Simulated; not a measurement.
# AlF2 (doublet): one geometry, many settings at angle F2–Al1–F3 = 119.7°

Aim: run AlF2 (doublet) at one geometry under a spread of methods and options, and see what each costs and gives.

The runs use an electronic-structure code, Gaussian basis; the settings change from run to run.

32 further runs of the same task are left out: 16 for a known fault of the program, 2 for a mislabelled method, 13 that didn't finish, 1 set aside as unsound or not needed.

## (1) The geometry

The geometry derives from a PBE0/def2-TZVP stationary point (not a proven minimum). One angle is set to the value named; bond lengths are kept.

3 atoms, charge 0, spin multiplicity 2.

Atoms are counted from 1 here; the program's logs count them from 0.

Bond lengths: Al1–F2 1.647 Å, Al1–F3 1.647 Å. Angles: F2–Al1–F3 119.7°.

## (2) NEVPT2(9,5)/cc-pVDZ

Input file in.yaml:

```yaml
crystal:
  periodic: [false, false, false]
  atoms:
    - {symbol: Al, position_ang: [0.000000, -0.483815, 0.000000]}
    - {symbol: F, position_ang: [0.000000, 0.343557, -1.423547]}
    - {symbol: F, position_ang: [0.000000, 0.343557, 1.423547]}
basis:
  gaussian: {orbitals: cc-pVDZ}
magnetization: {spin_polarized: false, initial_magnetization: 1}
correlation: {method: sc_nevpt2, electrons: outside_noble_gas, active_space: {window: {electrons: 9, orbitals: 5}}}
accuracy: high
```

Command:

```console
$ dft run in.yaml --threads 1 --pin off --events-out ev --progress --plain --max-ram 2393MiB
```

What it wrote:

```text
Functional definition: HF
  name "HF"
  cite "Fock, Z. Phys. 61, 126 (1930) doi:10.1007/BF01340294"
  parent pbe
  exchange = exact_x
  correlation = 0
890 factors; integrals over basis functions are off by at most 3.2e-9 eV
mean field evaluation 1: about -11994.6950 eV, gradient 3.8e1 eV
mean field evaluation 2: about -11994.7390 eV, gradient 3.8e1 eV
mean field evaluation 4: about -11997.8019 eV, gradient 1.4e0 eV
mean field evaluation 8: about -11997.8473 eV, gradient 1.0e-1 eV
mean field evaluation 16: about -11997.8476 eV, gradient 7.3e-9 eV
mean field -11997.84755009 eV, -440.9127650327 hartree, gradient 7.8e-9 eV, S^2 0.750000; 0 other end points of the search recorded, 0 dependent functions left out
reference -11997.84755009 eV, -440.9127650327 hartree; 16, 15 occupied and 30, 31 virtual orbitals, 890 factors
state -11997.84755009 eV, -440.9127650327 hartree
state -11997.84755009 eV, -440.9127650327 hartree; corrected -12008.70666659 eV, -441.3118302034 hartree
WARN: 4 active orbitals are nearly empty or full. The corrections depend on them more than the energy does, and are more stable in an active space without them
Total energy: -12008.70666659 eV, -441.3118302034 hartree
```

Run time: 4.6 s. Hardware: 1 thread of Arm Neoverse N1, shared host.

From the report: 2 determinants; active occupations 2.00, 2.00, 2.00, 2.00, 1.00. 

## (3) BCCD on ROHF/cc-pVDZ

in.yaml, as its differences from that of step 2:

```diff
@@ -9,3 +9,2 @@
 magnetization: {spin_polarized: false, initial_magnetization: 1}
-correlation: {method: sc_nevpt2, electrons: outside_noble_gas, active_space: {window: {electrons: 9, orbitals: 5}}}
-accuracy: high
+correlation: {method: bccd, electrons: outside_noble_gas}
```

The command is unchanged.

What it wrote, cut to the lines that bear on the results:

```text
Functional definition: HF
  name "HF"
  cite "Fock, Z. Phys. 61, 126 (1930) doi:10.1007/BF01340294"
  parent pbe
[...]
438 factors; integrals over basis functions are off by at most 4.6e-4 eV
[...]
mean field -11997.84722928 eV, -440.9127532429 hartree, gradient 9.6e-6 eV, S^2 0.750000; 0 other end points of the search recorded, 0 dependent functions left out
[...]
7 core orbitals not correlated: weight in the atoms' cores, before any rotation towards them, 1.000 or more for the frozen orbitals, at most 0.000 for the correlated occupied ones
reference -11997.84722928 eV, -440.9127532429 hartree; 9, 8 occupied and 30, 31 virtual orbitals, 438 factors
second order -11.38781001 eV of doubles, -0.00809180 eV of singles
cycle   1  -11.17182649 eV  change    2.2e-1 eV  update   8.8e-2
[...]
cycle  10  -11.45388828 eV  change   -4.0e-6 eV  update   1.1e-5
Total energy: -12009.30111756 eV, -441.3336758736 hartree
```

Run time: 2 s. Hardware: 1 thread of Arm Neoverse N1, shared host.

From the report: correlation -11.4539 eV; largest double amplitude 0.02.

## (4) NEVPT2(9,7)/cc-pVDZ

in.yaml, as its differences from that of step 3:

```diff
@@ -9,2 +9,3 @@
 magnetization: {spin_polarized: false, initial_magnetization: 1}
-correlation: {method: bccd, electrons: outside_noble_gas}
+correlation: {method: sc_nevpt2, electrons: outside_noble_gas, active_space: {window: {electrons: 9, orbitals: 7}}}
+output: {forces: true}
```

Same command.

What it wrote, cut to the lines that bear on the results:

```text
Functional definition: HF
  name "HF"
  cite "Fock, Z. Phys. 61, 126 (1930) doi:10.1007/BF01340294"
  parent pbe
[...]
438 factors; integrals over basis functions are off by at most 4.6e-4 eV
[...]
mean field -11997.84722928 eV, -440.9127532429 hartree, gradient 9.6e-6 eV, S^2 0.750000; 0 other end points of the search recorded, 0 dependent functions left out
reference -11997.84722928 eV, -440.9127532429 hartree; 16, 15 occupied and 30, 31 virtual orbitals, 438 factors
state -11999.26149661 eV, -440.9647266089 hartree
state -11999.26149661 eV, -440.9647266089 hartree; corrected -12008.69840086 eV, -441.3115264434 hartree
[...]
WARN: the results are in doubt because the forces break the atoms' symmetry
Total energy: -12008.69840086 eV, -441.3115264434 hartree
Atom 0 at     0.000000    -0.483815     0.000000 Å, force    -0.000000    -1.603992     0.119973 eV/Å
Atom 1 at     0.000000     0.343557    -1.423547 Å, force     0.000000     0.836860    -1.463891 eV/Å
Atom 2 at     0.000000     0.343557     1.423547 Å, force    -0.000000     0.767132     1.343918 eV/Å
Dipole moment:    -0.000000    -0.380016    -0.001592 e Å
In doubt: the forces break the atoms' symmetry
```

Wall time 11 s (1 thread of Arm Neoverse N1, shared host).

From the report: 365 determinants; active occupations 2.00, 2.00, 1.98, 1.98, 1.00, 0.02, 0.02. Mind the lines of doubt at the end of the log.

## (5) BCCD on ROHF/STO-3G

Input file in.yaml:

```yaml
crystal:
  periodic: [false, false, false]
  atoms:
    - {symbol: Al, position_ang: [0.000000, -0.483815, 0.000000]}
    - {symbol: F, position_ang: [0.000000, 0.343557, -1.423547]}
    - {symbol: F, position_ang: [0.000000, 0.343557, 1.423547]}
basis:
  gaussian: {orbitals: STO-3G}
magnetization: {spin_polarized: false, initial_magnetization: 1}
correlation: {method: bccd, electrons: outside_noble_gas}
accuracy: high
scf: {lower_state_search: light}
```

The command is unchanged.

What it wrote, cut to the lines that bear on the results:

```text
Functional definition: HF
  name "HF"
  cite "Fock, Z. Phys. 61, 126 (1930) doi:10.1007/BF01340294"
  parent pbe
[...]
332 factors; integrals over basis functions are off by at most 2.6e-8 eV
[...]
mean field -11839.69481248 eV, -435.1007591251 hartree, gradient 6.0e-8 eV, S^2 0.750000; 0 other end points of the search recorded, 0 dependent functions left out
7 core orbitals not correlated: weight in the atoms' cores, before any rotation towards them, 1.000 or more for the frozen orbitals, at most 0.000 for the correlated occupied ones
reference -11839.69481248 eV, -435.1007591251 hartree; 9, 8 occupied and 3, 4 virtual orbitals, 332 factors
second order -1.38729228 eV of doubles, -0.02475113 eV of singles
cycle   1  -1.46342334 eV  change   -5.1e-2 eV  update   9.1e-2
[...]
cycle  22  -1.65687226 eV  change  -5.8e-10 eV  update   1.2e-9
Total energy: -11841.35168474 eV, -435.1616480578 hartree
```

Run time: 0.79 s. Hardware: 1 thread of Arm Neoverse N1, shared host.

From the report: correlation -1.6569 eV; largest double amplitude 0.04.

## (6) CASSCF(7,5)/cc-pVDZ

Input file in.yaml:

```yaml
crystal:
  periodic: [false, false, false]
  atoms:
    - {symbol: Al, position_ang: [0.000000, -0.483815, 0.000000]}
    - {symbol: F, position_ang: [0.000000, 0.343557, -1.423547]}
    - {symbol: F, position_ang: [0.000000, 0.343557, 1.423547]}
basis:
  gaussian: {orbitals: cc-pVDZ}
magnetization: {spin_polarized: false, initial_magnetization: 1}
correlation: {active_space: {window: {electrons: 7, orbitals: 5}}}
output: {forces: true}
```

Launched as before.

What it wrote, cut to the lines that bear on the results:

```text
Functional definition: HF
  name "HF"
  cite "Fock, Z. Phys. 61, 126 (1930) doi:10.1007/BF01340294"
  parent pbe
[...]
438 factors; integrals over basis functions are off by at most 4.6e-4 eV
[...]
mean field -11997.84722928 eV, -440.9127532429 hartree, gradient 9.6e-6 eV, S^2 0.750000; 0 other end points of the search recorded, 0 dependent functions left out
reference -11997.84722928 eV, -440.9127532429 hartree; 16, 15 occupied and 30, 31 virtual orbitals, 438 factors
state -11998.30251073 eV, -440.9294845277 hartree
[...]
WARN: the results are in doubt because the forces break the atoms' symmetry
Total energy: -11998.30251073 eV, -440.9294845277 hartree
Atom 0 at     0.000000    -0.483815     0.000000 Å, force    -0.000000    -1.182298     0.228781 eV/Å
Atom 1 at     0.000000     0.343557    -1.423547 Å, force     0.000000     0.657633    -0.967554 eV/Å
Atom 2 at     0.000000     0.343557     1.423547 Å, force     0.000000     0.524665     0.738773 eV/Å
Dipole moment:     0.001203    -0.446394    -0.015057 e Å
In doubt: the forces break the atoms' symmetry
```

Run time: 9.5 s. Hardware: 1 thread of Arm Neoverse N1, shared host.

From the report: 50 determinants; active occupations 2.00, 2.00, 1.99, 1.00, 0.01. Mind the lines of doubt at the end of the log.

## (7) CISD/cc-pVDZ

in.yaml, as its differences from that of step 6:

```diff
@@ -9,3 +9,3 @@
 magnetization: {spin_polarized: false, initial_magnetization: 1}
-correlation: {active_space: {window: {electrons: 7, orbitals: 5}}}
-output: {forces: true}
+correlation: {active_space: {ras: {orbitals: [8, 1, 30], electrons: 17, max_holes: 2, max_particles: 2}, fixed_orbitals: true}}
+accuracy: high
```

The command is unchanged.

What it wrote:

```text
Functional definition: HF
  name "HF"
  cite "Fock, Z. Phys. 61, 126 (1930) doi:10.1007/BF01340294"
  parent pbe
  exchange = exact_x
  correlation = 0
890 factors; integrals over basis functions are off by at most 3.2e-9 eV
mean field evaluation 1: about -11994.6950 eV, gradient 3.8e1 eV
mean field evaluation 2: about -11994.7390 eV, gradient 3.8e1 eV
mean field evaluation 4: about -11997.8019 eV, gradient 1.4e0 eV
mean field evaluation 8: about -11997.8473 eV, gradient 1.0e-1 eV
mean field evaluation 16: about -11997.8476 eV, gradient 7.3e-9 eV
mean field -11997.84755009 eV, -440.9127650327 hartree, gradient 7.8e-9 eV, S^2 0.750000; 0 other end points of the search recorded, 0 dependent functions left out
reference -11997.84755009 eV, -440.9127650327 hartree; 16, 15 occupied and 30, 31 virtual orbitals, 890 factors
state -12008.48604334 eV, -441.3037224487 hartree
Total energy: -12008.48604334 eV, -441.3037224487 hartree
```

It took 10 s on 1 thread of Arm Neoverse N1, shared host.

From the report: 38,254 determinants.

## (8) CCSD on ROHF/cc-pVDZ

in.yaml, as its differences from that of step 7:

```diff
@@ -9,3 +9,3 @@
 magnetization: {spin_polarized: false, initial_magnetization: 1}
-correlation: {active_space: {ras: {orbitals: [8, 1, 30], electrons: 17, max_holes: 2, max_particles: 2}, fixed_orbitals: true}}
-accuracy: high
+correlation: {method: ccsd, electrons: valence, diis_vectors: 2}
+scf: {lower_state_search: off}
```

Same command.

What it wrote, cut to the lines that bear on the results:

```text
Functional definition: HF
  name "HF"
  cite "Fock, Z. Phys. 61, 126 (1930) doi:10.1007/BF01340294"
  parent pbe
[...]
438 factors; integrals over basis functions are off by at most 4.6e-4 eV
[...]
mean field -11997.84722928 eV, -440.9127532429 hartree, gradient 9.6e-6 eV, S^2 0.750000; 0 other end points of the search recorded, 0 dependent functions left out
7 core orbitals not correlated: weight in the atoms' cores, before any rotation towards them, 1.000 or more for the frozen orbitals, at most 0.000 for the correlated occupied ones
reference -11997.84722928 eV, -440.9127532429 hartree; 9, 8 occupied and 30, 31 virtual orbitals, 438 factors
second order -11.38781001 eV of doubles, -0.00809180 eV of singles
cycle   1  -11.18078793 eV  change    2.2e-1 eV  update   8.8e-2
[...]
cycle  11  -11.49029060 eV  change    6.8e-6 eV  update   1.8e-5
Total energy: -12009.33751988 eV, -441.3350136341 hartree
Checks for a lower state left out: stability, starts, cluster_reference, orbital_swaps, neighbouring_geometries, increment
```

It took 1.2 s on 1 thread of Arm Neoverse N1, shared host.

From the report: correlation -11.4903 eV; T1 0.018; largest double amplitude 0.02.

## (9) CCSD(T)/STO-3G

Input file in.yaml:

```yaml
crystal:
  periodic: [false, false, false]
  atoms:
    - {symbol: Al, position_ang: [0.000000, -0.483815, 0.000000]}
    - {symbol: F, position_ang: [0.000000, 0.343557, -1.423547]}
    - {symbol: F, position_ang: [0.000000, 0.343557, 1.423547]}
basis:
  gaussian: {orbitals: STO-3G}
magnetization: {spin_polarized: true, initial_magnetization: 1}
hamiltonian: {xc: {name: B3LYP}}
correlation: {method: ccsd_t, electrons: outside_noble_gas}
scf: {lower_state_search: off}
output: {forces: true}
```

Same command.

What it wrote, cut to the lines that bear on the results:

```text
Functional definition: B3LYP
  name "B3LYP"
  cite "Stephens, Devlin, Chabalowski & Frisch, J. Phys. Chem. 98, 11623 (1994) doi:10.1021/j100096a001"
  cite "Becke, Phys. Rev. A 38, 3098 (1988) doi:10.1103/PhysRevA.38.3098"
  cite "Lee, Yang & Parr, Phys. Rev. B 37, 785 (1988) doi:10.1103/PhysRevB.37.785"
  cite "Vosko, Wilk & Nusair, Can. J. Phys. 58, 1200 (1980) doi:10.1139/p80-159"
[...]
235 factors; integrals over basis functions are off by at most 1.9e-5 eV
[...]
mean field -11871.73321051 eV, -436.2781485366 hartree, gradient 6.7e-6 eV, S^2 0.752488; 0 other end points of the search recorded, 0 dependent functions left out
7 core orbitals not correlated: weight in the atoms' cores, before any rotation towards them, 1.000 or more for the frozen orbitals, at most 0.000 for the correlated occupied ones
reference -11838.93313223 eV, -435.0727678923 hartree; 9, 8 occupied and 3, 4 virtual orbitals, 235 factors
second order -2.07051913 eV of doubles, -0.69265714 eV of singles
cycle   1  -1.92490637 eV  change    7.5e-1 eV  update   1.3e-1
[...]
cycle  12  -2.30192036 eV  change    5.1e-8 eV  update   1.3e-6
perturbative correction -0.29564728 eV, -0.0108648370 hartree
[...]
Total energy: -11841.53069987 eV, -435.1682267423 hartree
Atom 0 at     0.000000    -0.483815     0.000000 Å, force    -0.000000    -0.896588    -0.000000 eV/Å
Atom 1 at     0.000000     0.343557    -1.423547 Å, force    -0.000000     0.448294     0.310641 eV/Å
Atom 2 at     0.000000     0.343557     1.423547 Å, force     0.000000     0.448294    -0.310641 eV/Å
Dipole moment:     0.000000    -0.300079    -0.000000 e Å
Checks for a lower state left out: starts, cluster_reference, orbital_swaps, neighbouring_geometries, increment
```

Run time: 2.4 s. Hardware: 1 thread of Arm Neoverse N1, shared host.

From the report: ⟨S²⟩ of the determinant 0.752 (pure doublet: 0.75); correlation -2.5976 eV; T1 0.020; largest double amplitude 0.04. The orbitals are Kohn-Sham ones, so correlation energy and T1 don't compare with those on Hartree-Fock orbitals.

## (10) CASSCF(7,4)/cc-pVDZ

Input file in.yaml:

```yaml
crystal:
  periodic: [false, false, false]
  atoms:
    - {symbol: Al, position_ang: [0.000000, -0.483815, 0.000000]}
    - {symbol: F, position_ang: [0.000000, 0.343557, -1.423547]}
    - {symbol: F, position_ang: [0.000000, 0.343557, 1.423547]}
basis:
  gaussian: {orbitals: cc-pVDZ, fitting: {mean_field: def2-universal-jkfit}}
magnetization: {spin_polarized: false, initial_magnetization: 1}
correlation: {active_space: {window: {electrons: 7, orbitals: 4}, states: [{multiplicity: 2, weights: [1, 0.5, 1]}], root: 2}}
scf: {lower_state_search: off}
output: {forces: true}
```

Same command.

What it wrote, cut to the lines that bear on the results:

```text
Functional definition: HF
  name "HF"
  cite "Fock, Z. Phys. 61, 126 (1930) doi:10.1007/BF01340294"
  parent pbe
[...]
282 factors; integrals over basis functions are off by at most 1.9e-1 eV
[...]
mean field -11997.84533081 eV, -440.9126834756 hartree, gradient 1.6e-6 eV, S^2 0.750000; 0 other end points of the search recorded, 0 dependent functions left out
reference -11997.84533081 eV, -440.9126834756 hartree; 16, 15 occupied and 30, 31 virtual orbitals, 282 factors
state -11996.36633980 eV, -440.8583315583 hartree
state -11990.45143832 eV, -440.6409629384 hartree
state -11990.43692548 eV, -440.6404296013 hartree
an earlier search ended where averaged states of different weights were degenerate, so these states were given the mean of their weights and the orbitals were optimised with it; in the result, neighbours among these states lie up to 1.5e-2 eV apart
[...]
WARN: the results are in doubt because the forces break the atoms' symmetry
Total energy: -11990.43692548 eV, -440.6404296013 hartree
Atom 0 at     0.000000    -0.483815     0.000000 Å, force    -0.000000    -7.624798     7.303963 eV/Å
Atom 1 at     0.000000     0.343557    -1.423547 Å, force     0.000000     5.934948    -8.160829 eV/Å
Atom 2 at     0.000000     0.343557     1.423547 Å, force     0.000000     1.689851     0.856866 eV/Å
Dipole moment:     0.000000     0.495398    -0.770665 e Å
In doubt: the forces break the atoms' symmetry
Checks for a lower state left out: stability, starts, cluster_reference, orbital_swaps, neighbouring_geometries, increment
```

Wall time 2.4 s (1 thread of Arm Neoverse N1, shared host).

From the report: 4 determinants; active occupations (of the averaged states) 2.00, 1.70, 1.70, 1.60. Mind the lines of doubt at the end of the log.

## (11) All runs side by side

Where basis and cores are those of an earlier UCCSDT(Q)/cc-pVDZ run (-12009.5584 eV), and the state is the same kind, the miss against it is given. † marks a result that the program doubts.

| level | correlated | functions | energy (eV) | from UCCSDT(Q) (meV) | time |
| --- | --- | --- | --- | --- | --- |
| NEVPT2(9,5)/cc-pVDZ † | outside noble gas | 46 | -12008.7067 | 851.8 | 4.6 s |
| BCCD on ROHF/cc-pVDZ | outside noble gas | 46 | -12009.3011 | 257.3 | 2 s |
| NEVPT2(9,7)/cc-pVDZ † | outside noble gas | 46 | -12008.6984 | 860.0 | 11 s |
| BCCD on ROHF/STO-3G | outside noble gas | 19 | -11841.3517 |  | 0.79 s |
| CASSCF(7,5)/cc-pVDZ † |  | 46 | -11998.3025 | 11255.9 | 9.5 s |
| CISD/cc-pVDZ | outside noble gas | 46 | -12008.4860 | 1072.4 | 10 s |
| CCSD on ROHF/cc-pVDZ | valence | 46 | -12009.3375 | 220.9 | 1.2 s |
| CCSD(T)/STO-3G (on B3LYP orbitals) | outside noble gas | 19 | -11841.5307 |  | 2.4 s |
| CASSCF(7,4)/cc-pVDZ (excited root 2 of an average) † |  | 46 | -11990.4369 |  | 2.4 s |

## (12) Outcome

| quantity | value |
| --- | --- |
| runs | 9 |
| quickest | BCCD on ROHF/STO-3G, 0.79 s |
| slowest | NEVPT2(9,7)/cc-pVDZ †, 11 s |

**Reading.** Total energies in different bases, with other cores or another treatment of relativity can't be set against each other. NEVPT2(9,7)/cc-pVDZ † took 14 times as long as BCCD on ROHF/STO-3G; the jobs differ in more than the method. Among the correlated runs with a miss given, it spans +221 to +1072 meV. Hartree-Fock, CASSCF and CASCI lack dynamic correlation by design.
